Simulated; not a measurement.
# BeMgH₂ (triplet): one geometry, many settings

What do other methods and options give for BeMgH₂ (triplet) at this geometry, and how long do they take?

Computed with an electronic-structure code, Gaussian basis. Level: the settings change from run to run.

23 further runs of the same task are left out: 3 for a known fault of the program, 9 that didn't finish, 11 set aside as unsound or not needed. Runs told in other sessions of the task aren't counted.

### Step 1. The system

The geometry is a PBE0/def2-TZVP stationary point (not a proven minimum).

4 atoms, charge 0, spin multiplicity 3.

Atoms are counted from 1 here; the program's logs count them from 0.

Bond lengths: Be1–H3 1.420 Å, Mg2–H3 2.008 Å, Mg2–H4 1.710 Å. Angles: H3–Mg2–H4 132.1°, Be1–H3–Mg2 95.7°.

### Step 2. HF (UHF)/6-31G

in.yaml reads:

```yaml
crystal:
  periodic: [false, false, false]
  atoms:
    - {symbol: Be, position_ang: [0.000000, -0.064014, 1.914191]}
    - {symbol: Mg, position_ang: [0.000000, -0.036767, -0.656886]}
    - {symbol: H, position_ang: [0.000000, 1.049072, 1.031751]}
    - {symbol: H, position_ang: [0.000000, 0.409865, -2.307047]}
basis:
  gaussian: {orbitals: 6-31G}
magnetization: {spin_polarized: true, initial_magnetization: 2}
hamiltonian: {xc: hf}
accuracy: high
output: {forces: true, orbitals: {seedname: orbitals}}
```

On the command line:

```
$ dft run in.yaml --threads 1 --pin off --events-out ev --progress --plain --max-ram 2393MiB
```

Standard output:

```text
Functional definition: HF
  name "HF"
  cite "Fock, Z. Phys. 61, 126 (1930) doi:10.1007/BF01340294"
  parent pbe
  exchange = exact_x
  correlation = 0
600 factors; integrals over basis functions are off by at most 3.1e-9 eV
mean field evaluation 1: about -5856.1081 eV, gradient 7.4e0 eV
mean field evaluation 2: about -5856.1387 eV, gradient 7.5e0 eV
mean field evaluation 4: about -5857.8868 eV, gradient 1.6e0 eV
mean field evaluation 8: about -5858.0159 eV, gradient 1.1e-2 eV
mean field evaluation 16: about -5857.4669 eV, gradient 1.9e0 eV
mean field evaluation 32: about -5857.0099 eV, gradient 2.7e-1 eV
mean field -5858.01593180 eV, -215.2781147878 hartree, gradient 1.6e-8 eV, S^2 2.002789; 1 other end points of the search recorded, 0 dependent functions left out
the calculation of the forces begins
reference -5858.01593180 eV, -215.2781147878 hartree; 10, 8 occupied and 16, 18 virtual orbitals, 600 factors
Total energy: -5858.01593180 eV, -215.2781147878 hartree
Atom 0 at     0.000000    -0.064014     1.914191 Å, force     0.000000     0.086265     0.193909 eV/Å
Atom 1 at     0.000000    -0.036767    -0.656886 Å, force     0.000000    -0.087342    -0.112497 eV/Å
Atom 2 at     0.000000     1.049072     1.031751 Å, force    -0.000000    -0.063071     0.079913 eV/Å
Atom 3 at     0.000000     0.409865    -2.307047 Å, force    -0.000000     0.064148    -0.161325 eV/Å
Dipole moment:    -0.000000    -0.141830     0.016152 e Å
```

Run time: 0.48 s. Hardware: 1 thread of Arm Neoverse V2, shared host.

From the report: ⟨S²⟩ of the determinant 2.003 (pure triplet: 2.00).

### Step 3. NEVPT2(4,3)/6-31G

in.yaml, as its differences from that of step 2:

```diff
@@ -9,5 +9,4 @@
   gaussian: {orbitals: 6-31G}
-magnetization: {spin_polarized: true, initial_magnetization: 2}
-hamiltonian: {xc: hf}
+magnetization: {spin_polarized: false, initial_magnetization: 2}
+correlation: {method: sc_nevpt2, electrons: all, active_space: {window: {electrons: 4, orbitals: 3}, states: [{multiplicity: 3, weights: [1, 1, 1]}], root: 2}}
 accuracy: high
-output: {forces: true, orbitals: {seedname: orbitals}}
```

Same command.

Standard output, cut to the lines that bear on the results:

```text
Functional definition: HF
  name "HF"
  cite "Fock, Z. Phys. 61, 126 (1930) doi:10.1007/BF01340294"
  parent pbe
[...]
600 factors; integrals over basis functions are off by at most 3.1e-9 eV
[...]
mean field -5858.00230555 eV, -215.2776140325 hartree, gradient 3.9e-8 eV, S^2 2.000000; 6 other end points of the search recorded, 0 dependent functions left out
reference -5858.00230555 eV, -215.2776140325 hartree; 10, 8 occupied and 16, 18 virtual orbitals, 600 factors
state -5856.78135779 eV, -215.2327450298 hartree
state -5852.76450755 eV, -215.0851285063 hartree
state -5850.96174819 eV, -215.0188783217 hartree
state -5856.78135779 eV, -215.2327450298 hartree; corrected -5858.65783050 eV, -215.3017041299 hartree
state -5852.76450755 eV, -215.0851285063 hartree; corrected -5854.30317481 eV, -215.1416734850 hartree
state -5850.96174819 eV, -215.0188783217 hartree; corrected -5852.98013239 eV, -215.0930525729 hartree
Total energy: -5852.98013239 eV, -215.0930525729 hartree
```

Wall time 0.51 s (1 thread of Arm Neoverse V2, shared host).

From the report: 9 determinants; active occupations (of the averaged states) 1.33, 1.33, 1.33.

### Step 4. CCSD on UHF/aug-cc-pVDZ

in.yaml reads:

```yaml
crystal:
  periodic: [false, false, false]
  atoms:
    - {symbol: Be, position_ang: [0.000000, -0.064014, 1.914191]}
    - {symbol: Mg, position_ang: [0.000000, -0.036767, -0.656886]}
    - {symbol: H, position_ang: [0.000000, 1.049072, 1.031751]}
    - {symbol: H, position_ang: [0.000000, 0.409865, -2.307047]}
basis:
  gaussian: {orbitals: aug-cc-pVDZ}
magnetization: {spin_polarized: true, initial_magnetization: 2}
correlation: {method: ccsd, electrons: outside_noble_gas}
```

Launched as before.

Standard output, cut to the lines that bear on the results:

```text
Functional definition: HF
  name "HF"
  cite "Fock, Z. Phys. 61, 126 (1930) doi:10.1007/BF01340294"
  parent pbe
[...]
639 factors; integrals over basis functions are off by at most 7.0e-4 eV
[...]
mean field -5858.92127833 eV, -215.3113856593 hartree, gradient 4.6e-6 eV, S^2 2.004008; 6 other end points of the search recorded, 0 dependent functions left out
determinant -5858.92127833 eV, -215.3113856593 hartree, with singles and doubles -5861.28115968 eV, -215.3981096993 hartree
determinant -5857.97251910 eV, -215.2765194005 hartree, with singles and doubles -5860.43695928 eV, -215.3670859068 hartree
determinant -5856.34384200 eV, -215.2166666211 hartree, with singles and doubles -5858.85073185 eV, -215.3087931240 hartree
determinant -5855.72558157 eV, -215.1939459694 hartree, with singles and doubles -5858.19167922 eV, -215.2845733864 hartree
6 core orbitals not correlated: weight in the atoms' cores, before any rotation towards them, 1.000 or more for the frozen orbitals, at most 0.000 for the correlated occupied ones
reference -5858.92127833 eV, -215.3113856593 hartree; 4, 2 occupied and 58, 60 virtual orbitals, 639 factors
second order -1.72680323 eV of doubles, -0.00000000 eV of singles
cycle   1  -2.32652522 eV  change   -1.2e-1 eV  update   2.1e-2
[...]
cycle  10  -2.33962234 eV  change    2.3e-6 eV  update   5.6e-6
Total energy: -5861.26090068 eV, -215.3973651945 hartree
```

It took 3.2 s on 1 thread of Arm Neoverse V2, shared host.

From the report: ⟨S²⟩ of the determinant 2.004 (pure triplet: 2.00); correlation -2.3396 eV; T1 0.017; largest double amplitude 0.02.

### Step 5. CCSDT on UHF/6-31G

in.yaml, as its differences from that of step 4:

```diff
@@ -8,4 +8,6 @@
 basis:
-  gaussian: {orbitals: aug-cc-pVDZ}
+  gaussian: {orbitals: 6-31G}
 magnetization: {spin_polarized: true, initial_magnetization: 2}
-correlation: {method: ccsd, electrons: outside_noble_gas}
+correlation: {method: ccsdt, electrons: valence}
+accuracy: high
+output: {forces: true}
```

Same command.

Standard output, cut to the lines that bear on the results:

```text
Functional definition: HF
  name "HF"
  cite "Fock, Z. Phys. 61, 126 (1930) doi:10.1007/BF01340294"
  parent pbe
[...]
600 factors; integrals over basis functions are off by at most 3.1e-9 eV
[...]
mean field -5858.01593180 eV, -215.2781147878 hartree, gradient 1.6e-8 eV, S^2 2.002789; 6 other end points of the search recorded, 0 dependent functions left out
determinant -5858.01593180 eV, -215.2781147878 hartree, with singles and doubles -5859.50415508 eV, -215.3328059844 hartree
determinant -5857.01486347 eV, -215.2413262053 hartree, with singles and doubles -5858.59697733 eV, -215.2994678174 hartree
determinant -5855.36114180 eV, -215.1805530547 hartree, with singles and doubles -5857.02125811 eV, -215.2415612041 hartree
determinant -5854.73508221 eV, -215.1575457893 hartree, with singles and doubles -5856.39515809 eV, -215.2185524524 hartree
1 core orbitals not correlated: weight in the atoms' cores, before any rotation towards them, 1.000 or more for the frozen orbitals, at most 0.000 for the correlated occupied ones
reference -5858.01593180 eV, -215.2781147878 hartree; 9, 7 occupied and 16, 18 virtual orbitals, 600 factors
second order -1.04044169 eV of doubles, -0.00000000 eV of singles
cycle   1  -1.30867585 eV  change   -2.7e-1 eV  update   5.5e-2
[...]
cycle  26  -1.52798567 eV  change   -1.4e-9 eV  update   2.0e-9
[...]
Total energy: -5859.54391747 eV, -215.3342672254 hartree
Atom 0 at     0.000000    -0.064014     1.914191 Å, force     0.000000    -0.072806     0.325821 eV/Å
Atom 1 at     0.000000    -0.036767    -0.656886 Å, force     0.000000    -0.202598     0.049977 eV/Å
Atom 2 at     0.000000     1.049072     1.031751 Å, force    -0.000000     0.143315     0.021231 eV/Å
Atom 3 at     0.000000     0.409865    -2.307047 Å, force    -0.000000     0.132089    -0.397030 eV/Å
Dipole moment:    -0.000000    -0.087936    -0.025574 e Å
```

Wall time 58 s (1 thread of Arm Neoverse V2, shared host); peak memory 0.64 GiB.

From the report: ⟨S²⟩ of the determinant 2.003 (pure triplet: 2.00); correlation -1.5280 eV; T1 0.013; largest double amplitude 0.03.

### Step 6. The runs in one table

Where basis and cores are those of an earlier FCI/6-31G run (-5859.4400 eV), and the records show the same count of frozen orbitals and kind of state, the miss against it is given; a blank cell means that this couldn't be shown.

| level | correlated | functions | energy (eV) | from FCI (meV) | time |
| --- | --- | --- | --- | --- | --- |
| HF (UHF)/6-31G |  | 26 | -5858.0159 | 1424.1 | 0.48 s |
| NEVPT2(4,3)/6-31G (excited root 2 of an average) | all | 26 | -5852.9801 |  | 0.51 s |
| CCSD on UHF/aug-cc-pVDZ | outside noble gas | 68 | -5861.2609 |  | 3.2 s |
| CCSDT on UHF/6-31G | valence | 26 | -5859.5439 |  | 58 s |

### Step 7. Outcome

| quantity | value |
| --- | --- |
| runs | 4 |
| quickest | HF (UHF)/6-31G, 0.48 s |
| slowest | CCSDT on UHF/6-31G, 58 s |

Total energies in different bases, with other cores or another treatment of relativity can't be set against each other. CCSDT on UHF/6-31G took 120 times as long as HF (UHF)/6-31G; the jobs differ in more than the method. Hartree-Fock, CASSCF and CASCI lack dynamic correlation by design.
